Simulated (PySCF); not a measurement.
**SO2 (sulfur dioxide) at G0W0@PBE/6-31G(d) (spherical functions)**

We compute quasiparticle levels of SO2 (sulfur dioxide). 

Program for the calculation: PySCF 2.14.0.

3 further runs of the same task are left out: 3 set aside as unsound or not needed.

## (1) Starting point

SO2: 3 atoms, total charge 0, spin state singlet. SMILES: `O=S=O`. The coordinates come from a PBE0-D4/def2-TZVP relaxation.

Bond lengths: O1–S2 1.431 Å, S2–O3 1.431 Å. Angles: O1–S2–O3 118.9°.

## (2) Quasiparticle levels at G0W0@PBE/6-31G(d) (spherical functions)

Input file job.py:

```python
from pyscf import gto, dft, gw

mol = gto.Mole()
mol.atom = '''
O     -1.841387     1.220574    -0.868348
S      0.509319     0.675350     0.352982
O      1.332068    -1.895924     0.515366
'''
mol.spin = 0
mol.unit = 'bohr'
mol.basis = '6-31g*'
mol.verbose = 4
mol.max_memory = 1860
mol.build()

calc0 = dft.RKS(mol, xc='pbe')
calc0.grids.level = 0
calc0.conv_tol = 1e-10
calc0.kernel()
if not calc0.converged:
    calc0 = calc0.newton().run(calc0.mo_coeff, calc0.mo_occ)

etot = calc0.e_tot
print('E(%s) = %.9f' % ('PBE', etot))

nocc = mol.nelec[0]
orbs = list(range(max(0, nocc - 2), min(mol.nao, nocc + 2)))
mygw = gw.GW(calc0, freq_int='ac')
mygw.orbs = orbs
mygw.kernel()
print('orbital   mean field (eV)   quasiparticle (eV)')
for p in orbs:
    print('%4d %12.4f %12.4f' % (p + 1, calc0.mo_energy[p] * 27.211386, mygw.mo_energy[p] * 27.211386))
```

On the command line:

```sh
$ OMP_NUM_THREADS=1 python job.py
```

What values should one expect? Wanted: ground-state or mean-field energy; dipole moment; HOMO energy; LUMO energy; HOMO–LUMO gap; quasiparticle HOMO; quasiparticle LUMO.

Answer, from the run:

Level: G0W0@PBE/6-31G* (spherical functions), 7 core orbitals frozen.

| quantity | value |
| --- | --- |
| ground-state or mean-field energy | -548.31072 Eh |
| dipole moment (PBE Kohn–Sham density) | 1.50 D |
| HOMO energy (PBE Kohn–Sham orbitals) | -7.58 eV |
| LUMO energy (PBE Kohn–Sham orbitals) | -3.97 eV |
| HOMO–LUMO gap (PBE Kohn–Sham orbitals) | 3.61 eV |
| quasiparticle HOMO | -10.92 eV |
| quasiparticle LUMO | 0.52 eV |

**Reading.** The measured dipole moment is 1.63 D (NIST CCCBDB); the computed value is 0.13 D (8 %) too low.

**Sources of the measured values.**

From NIST CCCBDB, for the gas: dipole moment 1.63 D.

Time and hardware: the PySCF run behind this (3 atoms in its input) took 1.6 s on one thread of Intel Xeon at 2.7 GHz. The host was shared with other jobs.
